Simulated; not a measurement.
We consider rock-salt RbCl, described by r²SCAN-D4 (plane waves, PAW).

Numerical settings: plane-wave cutoff 560 eV, 10×10×10 k mesh, Fermi–Dirac smearing 0.01 eV, scalar-relativistic PAW data made under PBE.

The direct gap at Γ against volume; x = 100 ln(V/35.771 Å³). One gap is withheld.

```tsv
V (Å³/atom)	x	gap (eV)
33.625	-6.19	?
34.340	-4.08	5.723
35.055	-2.02	5.654
35.771	0.00	5.588
36.486	1.98	5.525
37.202	3.92	5.464
37.917	5.83	5.406
```

Problem. Fit a straight line to the rows shown, give the volume deformation potential and predict the withheld gap.

Solution. Means of the 6 rows: x̄ = 0.938, ȳ = 5.5600 eV. Σ(x − x̄)(y − ȳ) = -2.1984 and Σ(x − x̄)² = 68.720, so the slope is -0.0320 eV per unit of x, and dE_g/d ln V = -3.2 eV. At x = -6.19: 5.5600 + (-0.0320) × (-6.19 − (0.938)) = 5.788 eV. The run gives 5.796 eV, 0.008 eV above the line, as the curve bends the same way over all rows.

Measured, for comparison: band gap 8.5 eV (temperature not stated, no zero-point or thermal correction, our sources range from 8.29 to 8.50; as tabulated in Aguado et al. (1998), arXiv:cond-mat/9809176).

Spin–orbit coupling is not included.

The program is an electronic-structure code.
